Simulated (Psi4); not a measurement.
CH$_{6}$Si, charge -1, doublet, at the geometry of the source list (a state made from the parent by changing its charge; the spin is typed, not shown lowest) (a gas-phase anion, which may not be bound at this level); PBE/aug-cc-pVDZ (Psi4 1.11).

Psi4 was given this input:
```
memory 2 GB

molecule mol {
-1 2
  Si   -0.906000    0.103500   -0.020300
  C     0.976300   -0.111500    0.021900
  H    -1.479500   -0.798500   -1.021500
  H    -1.232900    1.488000   -0.368400
  H    -1.464500   -0.212300    1.296200
  H     1.252000   -1.131000    0.278000
  H     1.432800    0.545900    0.757000
  H     1.421800    0.115900   -0.942800
symmetry c1
no_reorient
no_com
}

set basis aug-cc-pvdz
set reference uks

energy('pbe')
print_variables()
```

Output, abridged:

```
   => Loading Basis Set <=

    Name: AUG-CC-PVDZ
    Role: ORBITAL
    Keyword: BASIS

         ---------------------------------------------------------
                                   SCF
               by Justin Turney, Rob Parrish, Andy Simmonett
                          and Daniel G. A. Smith
                              UKS Reference
         ---------------------------------------------------------

  ==> Geometry <==

    Molecular point group: c1
    Full point group: C1

    Geometry (in Angstrom), charge = -1, multiplicity = 2:

       Center              X                  Y                   Z               Mass
    ------------   -----------------  -----------------  -----------------  -----------------
         SI          -0.906000000000     0.103500000000    -0.020300000000    27.976926534650
         C            0.976300000000    -0.111500000000     0.021900000000    12.000000000000
         H           -1.479500000000    -0.798500000000    -1.021500000000     1.007825032230
         H           -1.232900000000     1.488000000000    -0.368400000000     1.007825032230
         H           -1.464500000000    -0.212300000000     1.296200000000     1.007825032230
         H            1.252000000000    -1.131000000000     0.278000000000     1.007825032230
         H            1.432800000000     0.545900000000     0.757000000000     1.007825032230
         H            1.421800000000     0.115900000000    -0.942800000000     1.007825032230

  Running in c1 symmetry.

  Rotational constants: A =      1.90300  B =      0.33067  C =      0.33067 [cm^-1]
  Rotational constants: A =  57050.56360  B =   9913.22116  C =   9913.16802 [MHz]
  Nuclear repulsion =   62.776689929838028

  Charge       = -1
  Multiplicity = 2
  Electrons    = 27
  Nalpha       = 14
  Nbeta        = 13

  ==> Algorithm <==

  SCF Algorithm Type is DF.
  DIIS enabled.
  MOM disabled.
  Fractional occupation disabled.
  Guess Type is SAD.
  Energy threshold   = 1.00e-06
  Density threshold  = 1.00e-06
  Integral threshold = 1.00e-12

  ==> Primary Basis <==

  Basis Set: AUG-CC-PVDZ
    Blend: AUG-CC-PVDZ
    Number of shells: 50
    Number of basis functions: 104
    Number of Cartesian functions: 108
    Spherical Harmonics?: true
    Max angular momentum: 2

  ==> DFT Potential <==

   => LibXC <=

    Version 7.1.2
    S. Lehtola, C. Steigemann, M. J. T. Oliveira, and M. A. L. Marques,  SoftwareX 7, 1–5 (2018) (10.1016/j.softx.2017.11.002)

   => Composite Functional: PBE <=

    PBE GGA Exchange-Correlation Functional

    J.P. Perdew et. al., Phys. Rev. Lett., 77(18), 3865-3868, 1996

    Deriv               =              1
    GGA                 =           TRUE
    Meta                =          FALSE

    Exchange Hybrid     =          FALSE
    MP2 Hybrid          =          FALSE

   => Exchange Functionals <=

    1.0000     XC_GGA_X_PBE

   => Correlation Functionals <=

    1.0000     XC_GGA_C_PBE

   => LibXC Density Thresholds  <==

    XC_GGA_C_PBE:  1.00E-12
    XC_GGA_X_PBE:  1.00E-15

   => Molecular Quadrature <=

    Radial Scheme          =       TREUTLER
    Pruning Scheme         =           NONE
    Nuclear Scheme         =       TREUTLER

    Blocking Scheme        =         OCTREE
    BS radius alpha        =              1
    Pruning alpha          =              1
    Radial Points          =             75
    Spherical Points       =            302
    Total Points           =         174807
    Total Blocks           =           1362
    Max Points             =            256
    Max Functions          =            104
    Weights Tolerance      =       1.00E-15

   => Loading Basis Set <=

    Name: (AUG-CC-PVDZ AUX)
    Role: JKFIT
    Keyword: DF_BASIS_SCF

  ==> Integral Setup <==

  SCF_SUBTYPE=INCORE selected. In-core MEM_DF algorithm will be used.
  Using in-core AOs.

  ==> MemDFJK: Density-Fitted J/K Matrices <==

    J tasked:                   Yes
    K tasked:                    No
[...]

   -------------------------
    Irrep   Nso     Nmo
   -------------------------
     A        104     104
   -------------------------
    Total     104     104
   -------------------------

  ==> Iterations <==

                           Total Energy        Delta E     RMS |[F,P]|

   @DF-UKS iter SAD:  -330.44615241832889   -3.30446e+02   0.00000e+00
   @DF-UKS iter   1:  -330.24093340786339    2.05219e-01   9.78599e-03 DIIS/ADIIS
   @DF-UKS iter   2:  -327.41098599206089    2.82995e+00   1.69747e-02 DIIS/ADIIS
   @DF-UKS iter   3:  -330.92261389777582   -3.51163e+00   1.61023e-03 DIIS/ADIIS
   @DF-UKS iter   4:  -330.94600361789230   -2.33897e-02   9.33683e-04 DIIS/ADIIS
   @DF-UKS iter   5:  -330.95713314494418   -1.11295e-02   2.97566e-04 DIIS/ADIIS
   @DF-UKS iter   6:  -330.95819762022120   -1.06448e-03   1.04185e-04 DIIS/ADIIS
   @DF-UKS iter   7:  -330.95828884157197   -9.12214e-05   2.43264e-05 DIIS
   @DF-UKS iter   8:  -330.95829782456138   -8.98299e-06   3.76716e-06 DIIS
   @DF-UKS iter   9:  -330.95829826520367   -4.40642e-07   1.61182e-06 DIIS
   @DF-UKS iter  10:  -330.95829843128564   -1.66082e-07   1.02605e-06 DIIS
   @DF-UKS iter  11:  -330.95829855885063   -1.27565e-07   7.00483e-07 DIIS
  Energy and wave function converged.

  ==> Post-Iterations <==

   Electrons on quadrature grid:
      Nalpha   =   14.0006248855 ; deviation = 6.249e-04
      Nbeta    =   12.9999941754 ; deviation = -5.825e-06
      Ntotal   =   27.0006190609 ; deviation = 6.191e-04

   @Spin Contamination Metric:   8.559252828E-05
   @S^2 Expected:                7.500000000E-01
   @S^2 Observed:                7.500855925E-01
   @S   Expected:                5.000000000E-01
   @S   Observed:                5.000000000E-01

    Orbital Energies [Eh]
    ---------------------

    Alpha Occupied:

[...]
    Alpha Virtual:

[...]
    Beta Occupied:

[...]
      13A     -0.155553

    Beta Virtual:

[...]
     104A      2.695829

    Final Occupation by Irrep:
              A
    DOCC [    13 ]
    SOCC [     1 ]
    NA   [    14 ]
    NB   [    13 ]

  @DF-UKS Final Energy:  -330.95829855885063

   => Energetics <=

    Nuclear Repulsion Energy =             62.7766899298380281
    One-Electron Energy =                -583.8298243322291228
    Two-Electron Energy =                 218.5108537223083545
    DFT Exchange-Correlation Energy =     -28.4160178787678426
    Empirical Dispersion Energy =           0.0000000000000000
    VV10 Nonlocal Energy =                  0.0000000000000000
    Total Energy =                       -330.9582985588506290

  UHF NO Occupations:
  HONO-2 :   12  A 1.9999919
  HONO-1 :   13  A 1.9999873
  HONO-0 :   14  A 1.0000000
  LUNO+0 :   15  A 0.0000127
  LUNO+1 :   16  A 0.0000081
  LUNO+2 :   17  A 0.0000081
  LUNO+3 :   18  A 0.0000054

Computation Completed

Properties will be evaluated at   0.000000,   0.000000,   0.000000 [a0]

Properties computed using the SCF density matrix

 Multipole Moments:

 ------------------------------------------------------------------------------------
     Multipole            Electronic (a.u.)      Nuclear  (a.u.)        Total (a.u.)
 ------------------------------------------------------------------------------------

 L = 1.  Multiply by 2.5417464519 to convert [e a0] to [Debye]
 Dipole X            :         11.5277809          -13.0324962           -1.5047153
 Dipole Y            :         -1.3164041            1.4891042            0.1727001
 Dipole Z            :          0.2576745           -0.2915847           -0.0339102
 Magnitude           :                                                    1.5149730

 ------------------------------------------------------------------------------------

  Variable Map:
  ----------------------------------------------------------------------------
[...]
  Array Variable Map:
  ----------------------------------------------------------------------------
[...]
[...]
```
